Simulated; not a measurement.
In r²SCAN (plane waves, PAW), WSe₂ in the hexagonal phase (P6_3/mmc; W on 2c, Se on 4f) relaxes to a = 3.315 Å, c = 13.720 Å. W has 6 nearest neighbours from 2.53 Å (trigonal prismatic); Se has 3 nearest neighbours from 2.53 Å (trigonal pyramidal). Against the elements it lies at -59 kJ/mol of atoms, with no fitted shifts.

The Kohn–Sham gap is 1.33 eV (indirect). The valence maximum lies at Γ and the conduction minimum on the K–Γ line, 46 % of the way from K (6 equivalent valleys).

Measured, for comparison: gap (eV) 1.20 [bulk 2H; room temperature; as given in Carlos M. O. Bastos, Rafael Besse, Juarez L. F. Da Silva et al., Physical Review Materials (2019), arXiv:1903.08112] against 1.33 (no spin–orbit coupling); a (Å) 3.282 [room temperature; 300 K; as given in arXiv:1605.07067] against 3.315; c (Å) 12.960 [room temperature; 300 K; as given in arXiv:1605.07067] against 13.720. The calculation is for a static lattice.

Symmetry was held in the r²SCAN relaxation. The run is not spin-polarised. A crystal of weakly bound layers computed without a dispersion correction: the cell and the soft elastic constants depend strongly on that. The references are the lowest solids computed at this level, not always the standard phases. Scalar-relativistic: spin–orbit coupling is off unless named, which matters more the heavier the elements.

Potentials: the earlier of the program's two PAW sets. The files were generated under PBE; for other functionals the program regenerates the frozen cores, and for LDA and PBEsol the local potential too.
